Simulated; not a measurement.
According to PBE+D3(BJ) in a plane-wave PAW code, Cs in the bcc (W type) structure (Im-3m) relaxes to a = 6.040 Å. Cs has 8 nearest neighbours from 5.23 Å (cubic).

Electronic character: metallic (no gap).

Measured, for comparison: a (Å) 6.039 [static lattice; 0 K; as given in Gábor I. Csonka, John P. Perdew, Adrienn Ruzsinszky et al., Physical Review B (2009), arXiv:0903.4037] against 6.040. The calculation is for a static lattice.

The cell was relaxed with PBE+D3(BJ) under the symmetry of its start. The pairwise dispersion correction was not fitted to metals. Scalar-relativistic: spin–orbit coupling is off unless named, which matters more the heavier the elements.

Potentials: the later of the program's two PAW sets.
